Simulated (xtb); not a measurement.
# GFN2-xTB run of SF2 (sulfur difluoride)

We compute a geometry optimisation of SF2 (sulfur difluoride). 

The calculation is run with xtb 6.7.1 later snapshot.

2 further runs of the same task are left out: 2 set aside as unsound or not needed.

**What was measured.**

NIST CCCBDB quotes, for the gas: dipole moment 1.05 D.

The runs below are set against these values where they give the same quantity.

## Step 1: Starting point

SF2: 3 atoms, total charge 0, spin state singlet. As SMILES, `FSF`. The coordinates come from a PBE0-D4/def2-TZVP relaxation. The run starts from this shape.

Bond lengths: F1–S2 1.590 Å, S2–F3 1.590 Å. Angles: F1–S2–F3 98.6°.

## Step 2: A geometry optimisation at GFN2-xTB

File geom.xyz:

```xyz
3
sulfur difluoride
F      0.44014     1.11645     0.36540
S     -0.60199     0.12653    -0.31525
F      0.16184    -1.24297    -0.05015
```

Command:

```
$ xtb geom.xyz --chrg 0 -u 0 --opt vtight | tee xtb.out
```

Log:

```text
* xtb version 6.7.1
[...]
          :  # basis functions                  18          :
[...]
          :  # electrons                        20          :
[...]
          :  Hamiltonian                  GFN2-xTB          :
[...]
          :  net charge                          0          :
          :  unpaired electrons                  0          :
[...]
   *** convergence criteria satisfied after 9 iterations ***
[...]
   *** GEOMETRY OPTIMIZATION CONVERGED AFTER 7 ITERATIONS ***
[...]
   *** convergence criteria satisfied after 3 iterations ***
[...]
         ::                     SUMMARY                     ::
         :::::::::::::::::::::::::::::::::::::::::::::::::::::
         :: total energy             -12.686630935168 Eh    ::
         :: gradient norm              0.000000257513 Eh/a0 ::
         :: HOMO-LUMO gap              2.488955698443 eV    ::
         ::.................................................::
         :: SCC energy               -12.692912767167 Eh    ::
         :: -> isotropic ES            0.017488422476 Eh    ::
         :: -> anisotropic ES         -0.000191358272 Eh    ::
         :: -> anisotropic XC          0.002543612555 Eh    ::
         :: -> dispersion             -0.000873793604 Eh    ::
         :: repulsion energy           0.006281831998 Eh    ::
         :: add. restraining           0.000000000000 Eh    ::
         :: total charge              -0.000000000000 e     ::
         :::::::::::::::::::::::::::::::::::::::::::::::::::::
[...]
        10        2.0000           -0.3871575             -10.5351 (HOMO)
        11                         -0.2956901              -8.0461 (LUMO)
[...]
     #   Z          covCN         q      C6AA      α(0)
     1   9          0.787    -0.213    11.366     3.982
     2  16          1.574     0.425   124.736    18.808
     3   9          0.787    -0.213    11.366     3.982
[...]
     #   Z sym  total        # sym  WBO       # sym  WBO       # sym  WBO
 ---------------------------------------------------------------------------
     1   9      1.170 --     2      1.126
     2  16      2.252 --     3      1.126     1      1.126
     3   9      1.170 --     2      1.126
 ---------------------------------------------------------------------------
[...]
molecular dipole:
                 x           y           z       tot (Debye)
 q only:       -0.754       0.158      -0.395
   full:       -0.611       0.128      -0.320       1.782
molecular quadrupole (traceless):
[...]
          | TOTAL ENERGY              -12.686630935168 Eh   |
          | GRADIENT NORM               0.000000257513 Eh/α |
          | HOMO-LUMO GAP               2.488955698443 eV   |
           -------------------------------------------------
[...]
```

Standard error:

```text
normal termination of xtb
```

It also wrote xtbopt.xyz:

```text
3
 energy: -12.686630935168 gnorm: 0.000000257513 xtb: 6.7.1
F            0.45436069736989        1.13401587560156        0.37514079421617
S           -0.62570088833283        0.13151546399493       -0.32766677370453
F            0.17133019096294       -1.26552133959649       -0.04747402051164
```

It took 0.042 s on 1 thread of Arm Neoverse N1, shared host.

Step by step:

```tsv
step	energy from the first frame kept (eV)
0	0.0000
1	-0.0262
2	-0.0462
3	-0.0464
4	-0.0464
5	-0.0464
6	-0.0464
```

After the run. Bond lengths: F1–S2 1.633 Å, S2–F3 1.633 Å. Angles: F1–S2–F3 97.4°.

## Step 3: Outcome

At GFN2-xTB:

```
                      quantity         value
       total energy at the end  -12.68663 Eh
                 dipole moment        1.78 D
                   HOMO energy     -10.54 eV
                   LUMO energy      -8.05 eV
                 HOMO–LUMO gap       2.49 eV
             dispersion energy  -2.29 kJ/mol
mean polarisability (D4 model)    26.8 bohr³
```

In words: At the final geometry: Bond lengths: F1–S2 1.633 Å, S2–F3 1.633 Å. Angles: F1–S2–F3 97.4°. The optimisation took 7 steps and changed the energy by -0.046 eV. Mulliken charges run from -0.21 on F1 to +0.43 on S2. Experiment gives 1.05 D for the dipole moment (NIST CCCBDB), so the computed value is 0.73 D (70 %) too high.
